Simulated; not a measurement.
# NHCl (quartet): from Hartree-Fock to the top rungs at distance Cl1–H2 along a hydrogen transfer = 1.279 Å, 6-31G, part 2 of 2

Gaussian basis; 6-31G, core rule «outside noble gas», up to 6 orbitals frozen.

## (9) CASSCF and MRCISD+Q, 5 electrons in 5 orbitals

Input file in.yaml:

```yaml
crystal:
  periodic: [false, false, false]
  atoms:
    - {symbol: Cl, position_ang: [0.000000, 0.000000, -1.304267]}
    - {symbol: H, position_ang: [0.000000, 0.000000, -0.025467]}
    - {symbol: N, position_ang: [0.000000, 0.000000, 1.329733]}
basis:
  gaussian: {orbitals: 6-31G}
magnetization: {spin_polarized: false, initial_magnetization: 3}
correlation: {method: fic_mrcisd_q, electrons: outside_noble_gas, active_space: {window: {electrons: 5, orbitals: 5}}}
```

On the command line:

```
dft run in.yaml --threads 1 --pin off --events-out ev --progress --plain --max-ram 3968MiB --backend cpu
```

What it wrote, shortened:

```text
Functional definition: HF
  name "HF"
  cite "Fock, Z. Phys. 61, 126 (1930) doi:10.1007/BF01340294"
  parent pbe
[...]
304 factors; integrals over basis functions are off by at most 2.6e-4 eV
[...]
mean field -13996.90517346 eV, -514.3767776815 hartree, gradient 8.4e-6 eV, S^2 3.750000; 0 other end points of the search recorded, 0 dependent functions left out
reference -13996.90517346 eV, -514.3767776815 hartree; 14, 11 occupied and 10, 13 virtual orbitals, 304 factors
state -13997.38913018 eV, -514.3945627630 hartree
contracted CI cycle   1: correlation 0.00000000 eV, 0.0000000000 hartree, residual 1.19e1 eV
contracted CI cycle   2: correlation -2.12629492 eV, -0.0781398969 hartree, residual 2.14e0 eV
contracted CI cycle   3: correlation -2.21084887 eV, -0.0812471973 hartree, residual 5.29e-1 eV
contracted CI cycle   4: correlation -2.21620694 eV, -0.0814441028 hartree, residual 1.81e-1 eV
contracted CI cycle   5: correlation -2.21698814 eV, -0.0814728115 hartree, residual 8.19e-2 eV
contracted CI cycle   6: correlation -2.21713945 eV, -0.0814783721 hartree, residual 3.50e-2 eV
contracted CI cycle   7: correlation -2.21716808 eV, -0.0814794243 hartree, residual 1.53e-2 eV
contracted CI cycle   8: correlation -2.21717286 eV, -0.0814795997 hartree, residual 5.36e-3 eV
contracted CI cycle   9: correlation -2.21717337 eV, -0.0814796186 hartree, residual 1.54e-3 eV
state -13997.38913018 eV, -514.3945627630 hartree; corrected -13999.69345014 eV, -514.4792449595 hartree
Total energy: -13999.69345014 eV, -514.4792449595 hartree
```

Run time: 0.72 s. Hardware: 1 thread of AMD EPYC 7R13, shared host.

From the report: 11 determinants; active occupations 1.98, 1.00, 1.00, 1.00, 0.02.

## (10) CASSCF and NEVPT2, 5 electrons in 5 orbitals

Edit in.yaml of step 9 so:

```diff
@@ -9,2 +9,2 @@
 magnetization: {spin_polarized: false, initial_magnetization: 3}
-correlation: {method: fic_mrcisd_q, electrons: outside_noble_gas, active_space: {window: {electrons: 5, orbitals: 5}}}
+correlation: {method: sc_nevpt2, electrons: outside_noble_gas, active_space: {window: {electrons: 5, orbitals: 5}}}
```

Launched as before.

What it wrote:

```text
Functional definition: HF
  name "HF"
  cite "Fock, Z. Phys. 61, 126 (1930) doi:10.1007/BF01340294"
  parent pbe
  exchange = exact_x
  correlation = 0
304 factors; integrals over basis functions are off by at most 2.6e-4 eV
mean field evaluation 1: about -13995.3539 eV, gradient 1.5e1 eV
mean field evaluation 2: about -13995.3706 eV, gradient 1.5e1 eV
mean field evaluation 4: about -13996.8526 eV, gradient 2.0e0 eV
mean field evaluation 8: about -13996.9034 eV, gradient 4.0e-1 eV
mean field evaluation 16: about -13996.9052 eV, gradient 8.4e-6 eV
mean field -13996.90517346 eV, -514.3767776815 hartree, gradient 8.4e-6 eV, S^2 3.750000; 0 other end points of the search recorded, 0 dependent functions left out
reference -13996.90517346 eV, -514.3767776815 hartree; 14, 11 occupied and 10, 13 virtual orbitals, 304 factors
state -13997.38913018 eV, -514.3945627630 hartree
state -13997.38913018 eV, -514.3945627630 hartree; corrected -13999.23507771 eV, -514.4624000836 hartree
Total energy: -13999.23507771 eV, -514.4624000836 hartree
```

Run time: 0.27 s. Hardware: 1 thread of AMD EPYC 7R13, shared host.

From the report: 11 determinants; active occupations 1.98, 1.00, 1.00, 1.00, 0.02.

## (11) CASSCF and MRCISD+Q, 13 electrons in 9 orbitals

Edit in.yaml of step 10 so:

```diff
@@ -9,2 +9,2 @@
 magnetization: {spin_polarized: false, initial_magnetization: 3}
-correlation: {method: sc_nevpt2, electrons: outside_noble_gas, active_space: {window: {electrons: 5, orbitals: 5}}}
+correlation: {method: fic_mrcisd_q, electrons: outside_noble_gas, active_space: {window: {electrons: 13, orbitals: 9}, shells: [{species: Cl, l: s, shell: 3}, {species: Cl, l: p, shell: 3}, {species: H, l: s, shell: 1}, {species: "N", l: s, shell: 2}, {species: "N", l: p, shell: 2}]}}
```

The command is unchanged.

What it wrote, shortened:

```text
Functional definition: HF
  name "HF"
  cite "Fock, Z. Phys. 61, 126 (1930) doi:10.1007/BF01340294"
  parent pbe
[...]
479 factors; integrals over basis functions are off by at most 7.3e-8 eV
[...]
mean field -13996.90529473 eV, -514.3767821383 hartree, gradient 8.5e-6 eV, S^2 3.750000; 0 other end points of the search recorded, 0 dependent functions left out
reference -13996.90529473 eV, -514.3767821383 hartree; 14, 11 occupied and 10, 13 virtual orbitals, 479 factors
state -13997.53725154 eV, -514.4000061226 hartree
contracted CI cycle   1: correlation 0.00000000 eV, 0.0000000000 hartree, residual 1.17e1 eV
contracted CI cycle   2: correlation -2.00888864 eV, -0.0738252959 hartree, residual 2.17e0 eV
contracted CI cycle   3: correlation -2.08565285 eV, -0.0766463285 hartree, residual 4.36e-1 eV
contracted CI cycle   4: correlation -2.08903359 eV, -0.0767705683 hartree, residual 1.09e-1 eV
contracted CI cycle   5: correlation -2.08923771 eV, -0.0767780697 hartree, residual 2.45e-2 eV
contracted CI cycle   6: correlation -2.08924755 eV, -0.0767784313 hartree, residual 5.33e-3 eV
contracted CI cycle   7: correlation -2.08924800 eV, -0.0767784480 hartree, residual 1.18e-3 eV
state -13997.53725154 eV, -514.4000061226 hartree; corrected -13999.69854525 eV, -514.4794322015 hartree
Total energy: -13999.69854525 eV, -514.4794322015 hartree
Checks for a lower state left out: starts, orbital_swaps
```

Run time: 2 s. Hardware: 1 thread of AMD EPYC 7R13, shared host; peak memory 0.35 GiB.

From the report: 320 determinants; active occupations 2.00, 2.00, 2.00, 2.00, 1.98, 1.00, 1.00, 1.00, 0.03.

## (12) CASSCF and NEVPT4(SD), 13 electrons in 9 orbitals

Input file in.yaml:

```yaml
crystal:
  periodic: [false, false, false]
  atoms:
    - {symbol: Cl, position_ang: [0.000000, 0.000000, -1.304267]}
    - {symbol: H, position_ang: [0.000000, 0.000000, -0.025467]}
    - {symbol: N, position_ang: [0.000000, 0.000000, 1.329733]}
basis:
  gaussian: {orbitals: 6-31G}
magnetization: {spin_polarized: false, initial_magnetization: 3}
correlation: {method: fic_nevpt4_sd, electrons: outside_noble_gas, active_space: {window: {electrons: 13, orbitals: 9}, shells: [{species: Cl, l: s, shell: 3}, {species: Cl, l: p, shell: 3}, {species: H, l: s, shell: 1}, {species: "N", l: s, shell: 2}, {species: "N", l: p, shell: 2}]}}
```

Launched as before.

What it wrote:

```text
Functional definition: HF
  name "HF"
  cite "Fock, Z. Phys. 61, 126 (1930) doi:10.1007/BF01340294"
  parent pbe
  exchange = exact_x
  correlation = 0
479 factors; integrals over basis functions are off by at most 7.3e-8 eV
mean field evaluation 1: about -13995.3538 eV, gradient 1.5e1 eV
mean field evaluation 2: about -13995.3707 eV, gradient 1.5e1 eV
mean field evaluation 4: about -13996.8526 eV, gradient 2.0e0 eV
mean field evaluation 8: about -13996.9035 eV, gradient 4.0e-1 eV
mean field evaluation 16: about -13996.9053 eV, gradient 8.5e-6 eV
mean field -13996.90529473 eV, -514.3767821383 hartree, gradient 8.5e-6 eV, S^2 3.750000; 0 other end points of the search recorded, 0 dependent functions left out
reference -13996.90529473 eV, -514.3767821383 hartree; 14, 11 occupied and 10, 13 virtual orbitals, 479 factors
state -13997.53725154 eV, -514.4000061226 hartree
state -13997.53725154 eV, -514.4000061226 hartree; corrected -13999.64100865 eV, -514.4773177704 hartree
Total energy: -13999.64100865 eV, -514.4773177704 hartree
Checks for a lower state left out: starts, orbital_swaps
```

Run time: 1.8 s. Hardware: 1 thread of AMD EPYC 7R13, shared host; peak memory 0.35 GiB.

From the report: 320 determinants; active occupations 2.00, 2.00, 2.00, 2.00, 1.98, 1.00, 1.00, 1.00, 0.03.

## (13) CASSCF and NEVPT2, 13 electrons in 9 orbitals

Input file in.yaml:

```yaml
crystal:
  periodic: [false, false, false]
  atoms:
    - {symbol: Cl, position_ang: [0.000000, 0.000000, -1.304267]}
    - {symbol: H, position_ang: [0.000000, 0.000000, -0.025467]}
    - {symbol: N, position_ang: [0.000000, 0.000000, 1.329733]}
basis:
  gaussian: {orbitals: 6-31G}
magnetization: {spin_polarized: false, initial_magnetization: 3}
correlation: {method: sc_nevpt2, electrons: outside_noble_gas, active_space: {window: {electrons: 13, orbitals: 9}, shells: [{species: Cl, l: s, shell: 3}, {species: Cl, l: p, shell: 3}, {species: H, l: s, shell: 1}, {species: "N", l: s, shell: 2}, {species: "N", l: p, shell: 2}]}}
```

Same command.

What it wrote:

```text
Functional definition: HF
  name "HF"
  cite "Fock, Z. Phys. 61, 126 (1930) doi:10.1007/BF01340294"
  parent pbe
  exchange = exact_x
  correlation = 0
479 factors; integrals over basis functions are off by at most 7.3e-8 eV
mean field evaluation 1: about -13995.3538 eV, gradient 1.5e1 eV
mean field evaluation 2: about -13995.3707 eV, gradient 1.5e1 eV
mean field evaluation 4: about -13996.8526 eV, gradient 2.0e0 eV
mean field evaluation 8: about -13996.9035 eV, gradient 4.0e-1 eV
mean field evaluation 16: about -13996.9053 eV, gradient 8.5e-6 eV
mean field -13996.90529473 eV, -514.3767821383 hartree, gradient 8.5e-6 eV, S^2 3.750000; 0 other end points of the search recorded, 0 dependent functions left out
reference -13996.90529473 eV, -514.3767821383 hartree; 14, 11 occupied and 10, 13 virtual orbitals, 479 factors
state -13997.53725154 eV, -514.4000061226 hartree
state -13997.53725154 eV, -514.4000061226 hartree; corrected -13999.14881692 eV, -514.4592300580 hartree
Total energy: -13999.14881692 eV, -514.4592300580 hartree
Checks for a lower state left out: starts, orbital_swaps
```

Run time: 0.69 s. Hardware: 1 thread of AMD EPYC 7R13, shared host.

From the report: 320 determinants; active occupations 2.00, 2.00, 2.00, 2.00, 1.98, 1.00, 1.00, 1.00, 0.03.

## (14) How many determinants matter

Natural occupations of the CASSCF valence state about the gap (report; correlated orbitals 4 to 9): 1.997, 1.977, 1.002, 1.000, 1.000, 0.025. The count of effectively unpaired electrons, Σ n²(2 − n)², is 3.00; a single determinant of this spin has 3.

## (15) Misses and costs

The yardstick is UCCSDT(Q), where the cluster series has nearly closed. Rows without a time come out of other runs: HF, MP2 and CCSD of CCSD(T), CCSDT of CCSDT(Q), CASSCF and MRCISD of the multireference runs. The times of RCCSD(T), UCCSD(T) include forces.

Differences are taken before rounding.

| method | energy from the lowest RHF (meV) | from UCCSDT(Q) (meV) | time |
| --- | --- | --- | --- |
| RHF | 0.0 | +2824.1 |  |
| UHF | -150.6 | +2673.5 |  |
| RMP2 | -2260.1 | +564.0 |  |
| UMP2 | -2303.6 | +520.5 |  |
| CISD | -2681.9 | +142.2 | 1.5 s |
| RCCSD | -2781.0 | +43.1 |  |
| UCCSD | -2783.7 | +40.4 |  |
| RCCSD(T) | -2813.6 | +10.5 | 0.63 s |
| UCCSD(T) | -2815.2 | +8.9 | 0.6 s |
| BCCD(T) | -2812.5 | +11.6 | 0.51 s |
| RCCSDT | -2821.3 | +2.8 |  |
| UCCSDT | -2823.0 | +1.1 |  |
| RCCSDT(Q) | -2822.2 | +2.0 | 4.2 s |
| UCCSDT(Q) | -2824.1 | 0 | 3.5 s |
| CASSCF pair | -484.0 | +2340.2 |  |
| NEVPT2 pair | -2329.9 | +494.2 | 0.27 s |
| MRCISD pair | -2701.1 | +123.0 |  |
| MRCISD+Q pair | -2788.3 | +35.8 | 0.72 s |
| CASSCF valence | -632.1 | +2192.0 |  |
| NEVPT2 valence | -2243.6 | +580.5 | 0.69 s |
| NEVPT4(SD) valence | -2735.8 | +88.3 | 1.8 s |
| MRCISD valence | -2721.3 | +102.8 |  |
| MRCISD+Q valence | -2793.4 | +30.7 | 2 s |

Among the levels timed on like hardware and quicker than the yardstick, those that no quicker one beats, quickest first: NEVPT2 pair (0.27 s, +494.2 meV); BCCD(T) (0.51 s, +11.6 meV); UCCSD(T) (0.6 s, +8.9 meV). Runs this short are mostly start-up, so their order is noise.

## (16) What came out

What follows sums up all 2 parts.

| quantity | value |
| --- | --- |
| UCCSDT(Q) below the RHF energy | -2.8241 eV |
| RMP2 from UCCSDT(Q) | +564.0 meV |
| UMP2 from UCCSDT(Q) | +520.5 meV |
| RCCSD from UCCSDT(Q) | +43.1 meV |
| RCCSD(T) from UCCSDT(Q) | +10.5 meV |
| UCCSD(T) from UCCSDT(Q) | +8.9 meV |
| RCCSDT(Q) from UCCSDT(Q) | +2.0 meV |
| NEVPT2 pair from UCCSDT(Q) | +494.2 meV |
| MRCISD+Q pair from UCCSDT(Q) | +35.8 meV |
| NEVPT2 valence from UCCSDT(Q) | +580.5 meV |
| levels within 1 kcal/mol (43 meV) | RCCSD, UCCSD, RCCSD(T), UCCSD(T), BCCD(T), RCCSDT, UCCSDT, RCCSDT(Q), MRCISD+Q pair, MRCISD+Q valence |
| T1 diagnostic | 0.022 |
| effectively unpaired electrons | 3.00 |

**Reading.** RCCSD(T) misses by +10.5 meV, 0.4 % of the correlation energy. One determinant dominates. Of the multireference levels listed MRCISD+Q valence comes nearest in total energy (+30.7 meV), which doesn't show that its space is the better one. These misses are within one basis, not against nature; the frozen cores of restricted and unrestricted runs differ, which can shift their rows.
